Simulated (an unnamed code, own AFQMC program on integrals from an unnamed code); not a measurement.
# AlSiH₂ (doublet): AFQMC on the coupled-cluster ladder at distance Si1–Al2 = 2.674 Å, cc-pVDZ

How near does AFQMC come to the top of the ladder for AlSiH₂ (doublet)?

Program: unnamed code, Gaussian basis, and an in-house AFQMC program on its integrals; all values are calculated. Level of theory: cc-pVDZ, frozen cores. These are calculated values, not measurements.

To be run: PBE (unrestricted); r2SCAN (unrestricted); PBE0 (unrestricted); B3LYP (unrestricted); wB97M-V (unrestricted); B2PLYP (unrestricted); CCSD(T) on ROHF; CCSDT(Q) on ROHF; Phaseless AFQMC, CISD trial on ROHF; CCSD(T) on UHF; CCSDT(Q) on UHF; Phaseless AFQMC, CISD trial on UHF.

## Step 1: What is computed

The geometry derives from a PBE0/def2-TZVP stationary point (not a proven minimum). One bond is set to the value named and the two fragments are kept rigid.

4 atoms, charge 0, spin multiplicity 2.

Atoms are counted from 1 here; the program's logs count them from 0.

Bond lengths: Si1–Al2 2.674 Å, Al2–H3 1.595 Å, Al2–H4 1.595 Å. Angles: Si1–Al2–H3 120.0°, Si1–Al2–H4 120.0°, H3–Al2–H4 119.9°.

## Step 2: PBE (unrestricted)

File in.yaml:

```yaml
crystal:
  periodic: [false, false, false]
  atoms:
    - {symbol: Si, position_ang: [0.000000, 0.000000, 1.386544]}
    - {symbol: Al, position_ang: [0.000000, 0.000000, -1.287456]}
    - {symbol: H, position_ang: [0.000000, -1.380606, -2.085569]}
    - {symbol: H, position_ang: [0.000000, 1.380606, -2.085569]}
basis:
  gaussian: {orbitals: cc-pVDZ}
magnetization: {spin_polarized: true, initial_magnetization: 1}
hamiltonian: {xc: {name: PBE}}
output: {orbitals: {seedname: orbitals}}
```

Launch:

```bash
> dft run in.yaml --threads 1 --pin off --events-out ev --progress --plain --max-ram 1382MiB
```

The log of the run:

```text
Functional definition: PBE
  name "PBE"
  cite "Perdew, Burke & Ernzerhof, Phys. Rev. Lett. 77, 3865 (1996) doi:10.1103/PhysRevLett.77.3865"
  parent pbe
  parameter kappa = 0.804
  parameter beta = 0.06672455060314922
  exchange = pbe_x(kappa = kappa, mu = beta*pi^2/3)
  correlation = pbe_c(beta = beta)
451 factors; integrals over basis functions are off by at most 1.0e-3 eV
mean field evaluation 1: about -14494.7733 eV, gradient 9.7e0 eV
mean field evaluation 2: about -14489.3570 eV, gradient 2.3e1 eV
mean field evaluation 4: about -14495.8233 eV, gradient 1.8e0 eV
mean field evaluation 8: about -14495.8595 eV, gradient 1.8e-2 eV
mean field evaluation 16: about -14495.8536 eV, gradient 3.2e-1 eV
mean field evaluation 32: about -14494.7733 eV, gradient 9.7e0 eV
mean field evaluation 64: about -14495.5528 eV, gradient 8.4e-2 eV
mean field evaluation 96: about -14495.0001 eV, gradient 2.1e-1 eV
mean field evaluation 128: about -14494.9799 eV, gradient 2.2e-1 eV
mean field evaluation 160: about -14495.8223 eV, gradient 5.4e-1 eV
mean field -14495.85980952 eV, -532.7130223531 hartree, gradient 2.8e-6 eV, S^2 0.788111; 21 other end points of the search recorded, 0 dependent functions left out
reference -14495.85984647 eV, -532.7130237111 hartree; 15, 14 occupied and 31, 32 virtual orbitals, 451 factors
Total energy: -14495.85984647 eV, -532.7130237111 hartree
```

It took 6 s on 1 thread of Intel Xeon 6975P-C (Granite Rapids), shared host.

From the report: ⟨S²⟩ of the determinant 0.788 (pure doublet: 0.75).

## Step 3: r2SCAN (unrestricted)

Changes to in.yaml since step 2:

```diff
@@ -10,3 +10,2 @@
 magnetization: {spin_polarized: true, initial_magnetization: 1}
-hamiltonian: {xc: {name: PBE}}
-output: {orbitals: {seedname: orbitals}}
+hamiltonian: {xc: {name: r2SCAN}}
```

Launched as before.

The log of the run, cut to the lines that bear on the results:

```text
Functional definition: r2SCAN
  name "r2SCAN"
  cite "Furness, Kaplan, Ning, Perdew & Sun, J. Phys. Chem. Lett. 11, 8208 (2020) doi:10.1021/acs.jpclett.0c02405"
  cite "Furness, Kaplan, Ning, Perdew & Sun, J. Phys. Chem. Lett. 11, 9248 (2020) doi:10.1021/acs.jpclett.0c03077"
  parent r2scan
[...]
451 factors; integrals over basis functions are off by at most 1.0e-3 eV
[...]
mean field -14502.14958223 eV, -532.9441672368 hartree, gradient 5.4e-6 eV, S^2 1.102326; 17 other end points of the search recorded, 0 dependent functions left out
reference -14502.14959641 eV, -532.9441677580 hartree; 15, 14 occupied and 31, 32 virtual orbitals, 451 factors
Total energy: -14502.14959641 eV, -532.9441677580 hartree
```

It took 11 s on 1 thread of Intel Xeon 6975P-C (Granite Rapids), shared host.

From the report: ⟨S²⟩ of the determinant 1.102 (pure doublet: 0.75).

## Step 4: PBE0 (unrestricted)

Changes to in.yaml since step 3:

```diff
@@ -10,2 +10,3 @@
 magnetization: {spin_polarized: true, initial_magnetization: 1}
-hamiltonian: {xc: {name: r2SCAN}}
+hamiltonian: {xc: {name: PBE0}}
+output: {orbitals: {seedname: orbitals}}
```

Same command.

The log of the run, cut to the lines that bear on the results:

```text
Functional definition: PBE0
  name "PBE0"
  cite "Adamo & Barone, J. Chem. Phys. 110, 6158 (1999) doi:10.1063/1.478522"
  cite "Perdew, Burke & Ernzerhof, Phys. Rev. Lett. 77, 3865 (1996) doi:10.1103/PhysRevLett.77.3865"
  parent pbe
[...]
451 factors; integrals over basis functions are off by at most 1.0e-3 eV
[...]
mean field -14497.29985340 eV, -532.7659429897 hartree, gradient 9.7e-6 eV, S^2 0.839794; 6 other end points of the search recorded, 0 dependent functions left out
reference -14497.29988114 eV, -532.7659440092 hartree; 15, 14 occupied and 31, 32 virtual orbitals, 451 factors
Total energy: -14497.29988114 eV, -532.7659440092 hartree
```

Run time: 2.8 s. Hardware: 1 thread of Intel Xeon 6975P-C (Granite Rapids), shared host.

From the report: ⟨S²⟩ of the determinant 0.840 (pure doublet: 0.75).

## Step 5: B3LYP (unrestricted)

Changes to in.yaml since step 4:

```diff
@@ -10,3 +10,2 @@
 magnetization: {spin_polarized: true, initial_magnetization: 1}
-hamiltonian: {xc: {name: PBE0}}
-output: {orbitals: {seedname: orbitals}}
+hamiltonian: {xc: {name: B3LYP}}
```

Same command.

The log of the run, cut to the lines that bear on the results:

```text
Functional definition: B3LYP
  name "B3LYP"
  cite "Stephens, Devlin, Chabalowski & Frisch, J. Phys. Chem. 98, 11623 (1994) doi:10.1021/j100096a001"
  cite "Becke, Phys. Rev. A 38, 3098 (1988) doi:10.1103/PhysRevA.38.3098"
  cite "Lee, Yang & Parr, Phys. Rev. B 37, 785 (1988) doi:10.1103/PhysRevB.37.785"
  cite "Vosko, Wilk & Nusair, Can. J. Phys. 58, 1200 (1980) doi:10.1139/p80-159"
[...]
451 factors; integrals over basis functions are off by at most 1.0e-3 eV
[...]
mean field -14505.01146045 eV, -533.0493393217 hartree, gradient 1.2e-6 eV, S^2 0.753015; 4 other end points of the search recorded, 0 dependent functions left out
reference -14505.01168436 eV, -533.0493475500 hartree; 15, 14 occupied and 31, 32 virtual orbitals, 451 factors
Total energy: -14505.01168436 eV, -533.0493475500 hartree
```

Run time: 1.5 s. Hardware: 1 thread of Intel Xeon 6975P-C (Granite Rapids), shared host.

From the report: ⟨S²⟩ of the determinant 0.753 (pure doublet: 0.75).

## Step 6: wB97M-V (unrestricted)

Changes to in.yaml since step 5:

```diff
@@ -10,2 +10,3 @@
 magnetization: {spin_polarized: true, initial_magnetization: 1}
-hamiltonian: {xc: {name: B3LYP}}
+hamiltonian: {xc: {name: wB97M-V}}
+output: {orbitals: {seedname: orbitals}}
```

Same command.

The log of the run, cut to the lines that bear on the results:

```text
Functional definition: wB97M-V
  name "wB97M-V"
  cite "Mardirossian & Head-Gordon, J. Chem. Phys. 144, 214110 (2016) doi:10.1063/1.4952647"
  cite "Becke, J. Chem. Phys. 107, 8554 (1997) doi:10.1063/1.475007"
  cite "Vydrov & Van Voorhis, J. Chem. Phys. 133, 244103 (2010) doi:10.1063/1.3521275"
  # Of w^i u^j: cxij and so on, Table III.
[...]
  gx(w, u) = 1 - cx + cx01*u + cx10*w
  gss(w, u) = css00 + css04*u^4 + css10*w + css20*w^2 + css43*w^4*u^3
  gos(w, u) = cos00 + cos10*w + (cos20 + cos21*u)*w^2 + (cos60 + cos61*u)*w^6
[...]
      + integral(e_c_pw_mod_opposite_spin*gos(b97_w_opposite, b97_u_opposite)) + vv10(b, c)
451 factors; integrals over basis functions are off by at most 1.0e-3 eV
168 factors; integrals over basis functions are off by at most 1.3e-5 eV
[...]
mean field -14502.59152619 eV, -532.9604083781 hartree, gradient 6.8e-6 eV, S^2 0.751732; 3 other end points of the search recorded, 0 dependent functions left out
reference -14502.59156894 eV, -532.9604099490 hartree; 15, 14 occupied and 31, 32 virtual orbitals, 451 factors
Total energy: -14502.59156894 eV, -532.9604099490 hartree
```

It took 6 s on 1 thread of Intel Xeon 6975P-C (Granite Rapids), shared host.

From the report: ⟨S²⟩ of the determinant 0.752 (pure doublet: 0.75).

## Step 7: B2PLYP (unrestricted)

Changes to in.yaml since step 6:

```diff
@@ -10,3 +10,3 @@
 magnetization: {spin_polarized: true, initial_magnetization: 1}
-hamiltonian: {xc: {name: wB97M-V}}
-output: {orbitals: {seedname: orbitals}}
+hamiltonian: {xc: {name: B2PLYP}}
+correlation: {electrons: outside_noble_gas}
```

The command is unchanged.

The log of the run, cut to the lines that bear on the results:

```text
Functional definition: B2PLYP
  name "B2PLYP"
  cite "Grimme, J. Chem. Phys. 124, 034108 (2006) doi:10.1063/1.2148954"
  cite "Becke, Phys. Rev. A 38, 3098 (1988) doi:10.1103/PhysRevA.38.3098"
  cite "Lee, Yang & Parr, Phys. Rev. B 37, 785 (1988) doi:10.1103/PhysRevB.37.785"
[...]
451 factors; integrals over basis functions are off by at most 1.0e-3 eV
[...]
mean field -14495.85217184 eV, -532.7127416734 hartree, gradient 5.2e-6 eV, S^2 0.848002; 8 other end points of the search recorded, 0 dependent functions left out
10 core orbitals not correlated: weight in the atoms' cores, before any rotation towards them, 1.000 or more for the frozen orbitals, at most 0.000 for the correlated occupied ones
reference -14495.85231329 eV, -532.7127468717 hartree; 5, 4 occupied and 31, 32 virtual orbitals, 451 factors
second order -4.29232485 eV of doubles, -0.00000000 eV of singles
Total energy: -14497.01124100 eV, -532.7553366795 hartree
```

It took 2.9 s on 1 thread of Intel Xeon 6975P-C (Granite Rapids), shared host.

From the report: ⟨S²⟩ of the determinant 0.848 (pure doublet: 0.75).

## Step 8: CCSD(T) on ROHF

Changes to in.yaml since step 7:

```diff
@@ -9,4 +9,3 @@
   gaussian: {orbitals: cc-pVDZ}
-magnetization: {spin_polarized: true, initial_magnetization: 1}
-hamiltonian: {xc: {name: B2PLYP}}
-correlation: {electrons: outside_noble_gas}
+magnetization: {spin_polarized: false, initial_magnetization: 1}
+correlation: {method: ccsd_t, electrons: outside_noble_gas, hamiltonian_folder: ham}
```

The command is unchanged.

The log of the run, cut to the lines that bear on the results:

```text
Functional definition: HF
  name "HF"
  cite "Fock, Z. Phys. 61, 126 (1930) doi:10.1007/BF01340294"
  parent pbe
[...]
451 factors; integrals over basis functions are off by at most 1.0e-3 eV
[...]
mean field -14474.26957026 eV, -531.9195956946 hartree, gradient 2.2e-6 eV, S^2 0.750000; 10 other end points of the search recorded, 0 dependent functions left out
[...]
determinant -14474.26957026 eV, -531.9195956946 hartree, with singles and doubles -14478.77894820 eV, -532.0853122775 hartree
determinant -14474.05363022 eV, -531.9116600446 hartree, with singles and doubles -14478.54512132 eV, -532.0767192981 hartree
determinant -14472.68903005 eV, -531.8615119135 hartree, with singles and doubles -14477.36695174 eV, -532.0334223645 hartree
determinant -14472.00464162 eV, -531.8363611024 hartree, with singles and doubles -14476.60713524 eV, -532.0054996232 hartree
determinant -14474.26957026 eV, -531.9195956946 hartree, with singles and doubles -14478.77872521 eV, -532.0853040828 hartree
determinant -14474.05363022 eV, -531.9116600446 hartree, with singles and doubles -14478.54513430 eV, -532.0767197751 hartree
10 core orbitals not correlated: weight in the atoms' cores, before any rotation towards them, 1.000 or more for the frozen orbitals, at most 0.000 for the correlated occupied ones
reference -14474.26957026 eV, -531.9195956946 hartree; 5, 4 occupied and 31, 32 virtual orbitals, 451 factors
second order -3.38550971 eV of doubles, -0.05373988 eV of singles
cycle   1  -4.50915448 eV  change    4.7e-7 eV  update   3.4e-6
perturbative correction -0.11904025 eV, -0.0043746486 hartree
Total energy: -14478.89776499 eV, -532.0896787140 hartree
```

Run time: 3.1 s. Hardware: 1 thread of Intel Xeon 6975P-C (Granite Rapids), shared host.

From the report: correlation -4.6282 eV; T1 0.021; largest double amplitude 0.07.

This run also writes the integrals to the folder ham.

## Step 9: CCSDT(Q) on ROHF

Changes to in.yaml since step 8:

```diff
@@ -10,2 +10,2 @@
 magnetization: {spin_polarized: false, initial_magnetization: 1}
-correlation: {method: ccsd_t, electrons: outside_noble_gas, hamiltonian_folder: ham}
+correlation: {method: ccsdt_q, electrons: outside_noble_gas}
```

Same command.

The log of the run, cut to the lines that bear on the results:

```text
Functional definition: HF
  name "HF"
  cite "Fock, Z. Phys. 61, 126 (1930) doi:10.1007/BF01340294"
  parent pbe
[...]
863 factors; integrals over basis functions are off by at most 1.9e-7 eV
[...]
mean field -14474.26960659 eV, -531.9195970297 hartree, gradient 1.9e-6 eV, S^2 0.750000; 10 other end points of the search recorded, 0 dependent functions left out
[...]
determinant -14474.26960659 eV, -531.9195970297 hartree, with singles and doubles -14478.77898952 eV, -532.0853137958 hartree
determinant -14474.05366517 eV, -531.9116613290 hartree, with singles and doubles -14478.54516463 eV, -532.0767208898 hartree
determinant -14472.68906546 eV, -531.8615132146 hartree, with singles and doubles -14477.36699269 eV, -532.0334238694 hartree
determinant -14472.00468069 eV, -531.8363625383 hartree, with singles and doubles -14476.60716819 eV, -532.0055008342 hartree
determinant -14474.26960659 eV, -531.9195970297 hartree, with singles and doubles -14478.77876673 eV, -532.0853056087 hartree
determinant -14474.05366517 eV, -531.9116613290 hartree, with singles and doubles -14478.54517759 eV, -532.0767213659 hartree
10 core orbitals not correlated: weight in the atoms' cores, before any rotation towards them, 1.000 or more for the frozen orbitals, at most 0.000 for the correlated occupied ones
reference -14474.26960659 eV, -531.9195970297 hartree; 5, 4 occupied and 31, 32 virtual orbitals, 863 factors
second order -3.38556150 eV of doubles, -0.05373990 eV of singles
cycle   1  -4.18143706 eV  change   -7.4e-1 eV  update   8.5e-2
[...]
cycle  18  -4.66350019 eV  change    1.3e-7 eV  update   5.2e-7
perturbative correction -0.00642911 eV, -0.0002362654 hartree
Total energy: -14478.93953588 eV, -532.0912137659 hartree
```

Wall time 9.5 s (1 thread of Intel Xeon 6975P-C (Granite Rapids), shared host); peak memory 0.25 GiB.

From the report: correlation -4.6699 eV; T1 0.022; largest double amplitude 0.08.

## Step 10: Phaseless AFQMC, CISD trial on ROHF

It reads the integrals that the CCSD(T) run on this determinant wrote.

Launch:

```bash
> afqmc ham --method phaseless --trial cisd --walkers 60 --populations 1 --least-time 40 --time-step 0.005 --steps-per-block 50 --equilibration-blocks 28 --max-blocks 300 --target-error 0.00036 --factor-cut 1e-05 --start spin_pure --seed 146 --release-times 0.24,0.51,0.99,1.62,2.4 --release-step 0.03 --release-every 4 --taylor-order 6
```

The log of the run:

```text
orbitals 36  electrons 5 4  factors 262 of 451
reference energy -531.91959569 Eh
CCSD correlation -0.16570829 Eh in 12 cycles, weight of the determinant in the CISD state 0.8678
energy of the start -532.085304 Eh
 block  time / (1/Eh)  mean weight  energy / Eh
     1     0.250  1.0009  -532.082893
     2     0.500  0.9983  -532.083135
     3     0.750  0.9993  -532.083565
     4     1.000  0.9999  -532.084311
     5     1.250  0.9989  -532.085058
     6     1.500  0.9993  -532.085769
     7     1.750  1.0017  -532.086177
     8     2.000  1.0001  -532.087803
     9     2.250  0.9995  -532.089597
    10     2.500  0.9995  -532.090813
    13     3.250  1.0009  -532.091225
    19     4.750  1.0009  -532.086867
    25     6.250  1.0004  -532.091156
    31     7.750  1.0015  -532.090330
    37     9.250  1.0021  -532.090665
    43    10.750  0.9993  -532.093661
    49    12.250  1.0009  -532.093194
    55    13.750  0.9994  -532.091143
    61    15.250  1.0012  -532.089761
    67    16.750  0.9997  -532.089801
    73    18.250  1.0000  -532.093406
    79    19.750  1.0001  -532.088062
    85    21.250  1.0014  -532.091890
    91    22.750  1.0005  -532.089172
    97    24.250  1.0012  -532.088864
   103    25.750  1.0002  -532.089872
   109    27.250  0.9993  -532.092289
   115    28.750  1.0004  -532.090239
   121    30.250  1.0009  -532.090335
   127    31.750  0.9978  -532.092408
   133    33.250  1.0024  -532.092293
   139    34.750  0.9999  -532.090633
   145    36.250  1.0037  -532.092123
   151    37.750  1.0004  -532.092952
   157    39.250  1.0015  -532.087032
   163    40.750  0.9995  -532.087182
   169    42.250  0.9992  -532.089338
   175    43.750  0.9991  -532.087776
   181    45.250  1.0006  -532.088088
   187    46.750  0.9986  -532.088267
   193    48.250  1.0008  -532.091133
   199    49.750  1.0007  -532.091972
   205    51.250  0.9994  -532.086352
   211    52.750  1.0013  -532.085723
   217    54.250  1.0007  -532.087712
   223    55.750  0.9994  -532.087211
   229    57.250  1.0006  -532.086502
   235    58.750  0.9999  -532.090662
   241    60.250  1.0003  -532.087466
   247    61.750  1.0009  -532.092701
   253    63.250  1.0009  -532.090645
   259    64.750  1.0007  -532.089271
   265    66.250  1.0012  -532.089534
blocks merged  error / Eh  count
     1  0.000185  240
     2  0.000234  120
     4  0.000297  60
     8  0.000360  30
    16  0.000408  15
released: time / (1/Eh)  energy / Eh  error  mean overlap
  0.24  -532.090931  0.000451  1.0019
  0.51  -532.091093  0.000344  1.0000
  0.99  -532.091645  0.000291  0.9938
  1.62  -532.091407  0.000356  0.9837
  2.40  -532.091387  0.000391  1.0217
energy -532.090731 +/- 0.000360 Eh
```

Energy -14478.9264 ± 0.0098 eV. Caveats: constraint bias not in the error.

## Step 11: CCSD(T) on UHF

Changes to in.yaml since step 9:

```diff
@@ -9,3 +9,3 @@
   gaussian: {orbitals: cc-pVDZ}
-magnetization: {spin_polarized: false, initial_magnetization: 1}
-correlation: {method: ccsdt_q, electrons: outside_noble_gas}
+magnetization: {spin_polarized: true, initial_magnetization: 1}
+correlation: {method: ccsd_t, electrons: outside_noble_gas, hamiltonian_folder: ham}
```

Launch:

```bash
> dft run in.yaml --threads 1 --pin off --events-out ev --progress --plain --max-ram 1382MiB
```

The log of the run, cut to the lines that bear on the results:

```text
Functional definition: HF
  name "HF"
  cite "Fock, Z. Phys. 61, 126 (1930) doi:10.1007/BF01340294"
  parent pbe
[...]
451 factors; integrals over basis functions are off by at most 1.0e-3 eV
[...]
mean field -14474.44433851 eV, -531.9260183095 hartree, gradient 5.2e-6 eV, S^2 1.190760; 30 other end points of the search recorded, 0 dependent functions left out
determinant -14474.44433851 eV, -531.9260183095 hartree, with singles and doubles -14478.71970078 eV, -532.0831349750 hartree
determinant -14474.31915942 eV, -531.9214180627 hartree, with singles and doubles -14478.48577983 eV, -532.0745385385 hartree
determinant -14474.15627233 eV, -531.9154320727 hartree, with singles and doubles -14478.54874050 eV, -532.0768523006 hartree
determinant -14473.75882199 eV, -531.9008260421 hartree, with singles and doubles -14477.81290442 eV, -532.0498108233 hartree
[...]
determinant -14474.44433851 eV, -531.9260183095 hartree, with singles and doubles -14478.76886441 eV, -532.0849417049 hartree
determinant -14474.31915942 eV, -531.9214180627 hartree, with singles and doubles -14478.52814188 eV, -532.0760953151 hartree
determinant -14474.15627233 eV, -531.9154320727 hartree, with singles and doubles -14478.54868244 eV, -532.0768501668 hartree
determinant -14474.36077274 eV, -531.9229473241 hartree, with singles and doubles -14478.78224040 eV, -532.0854332636 hartree
10 core orbitals not correlated: weight in the atoms' cores, before any rotation towards them, 1.000 or more for the frozen orbitals, at most 0.000 for the correlated occupied ones
reference -14474.44433851 eV, -531.9260183095 hartree; 5, 4 occupied and 31, 32 virtual orbitals, 451 factors
second order -3.13766434 eV of doubles, -0.00000000 eV of singles
cycle   1  -4.32452860 eV  change   -2.7e-6 eV  update   3.4e-6
perturbative correction -0.12181056 eV, -0.0044764554 hartree
Total energy: -14478.89067767 eV, -532.0894182596 hartree
```

Run time: 7.5 s. Hardware: 1 thread of Intel Xeon 6975P-C (Granite Rapids), shared host.

From the report: ⟨S²⟩ of the determinant 1.191 (pure doublet: 0.75); correlation -4.4463 eV; T1 0.094; largest double amplitude 0.08.

This run also writes the integrals to the folder ham.

(Part 1 of 2 ends here.)
